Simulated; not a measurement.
Rock-salt ScN, treated with r²SCAN-D4 (plane waves, PAW).

Settings: plane-wave cutoff 560 eV, 14×14×14 k mesh, Fermi–Dirac smearing 0.01 eV, scalar-relativistic PAW data made under PBE.

Cell (relaxed at this level):

```
CELL_PARAMETERS angstrom
      0.00000     2.24176     2.24176
      2.24176     0.00000     2.24176
      2.24176     2.24176     0.00000
ATOMIC_POSITIONS crystal
  Sc 0.00000 0.00000 0.00000
  N  0.50000 0.50000 0.50000
```

Problem. Estimate the band gap, bulk modulus B0, pressure derivative B′ of the bulk modulus and direct gap at Γ that the calculation returns.

Solution. 
* **band gap**: 0.31 eV (indirect)
* **bulk modulus B0**: 217 GPa
* **pressure derivative B′ of the bulk modulus**: 4.1
* **direct gap at Γ**: 2.83 eV

Measured, for comparison: band gap 0.9 ± 0.1 eV (temperature not stated, no zero-point or thermal correction, indirect Γ-X, our sources range from 0.90 to 1.30; as tabulated in Qteish et al. (2006), arXiv:cond-mat/0611435). Computed (rounded) less measured: band gap not scored (sources differ).

The program is a first-principles code.
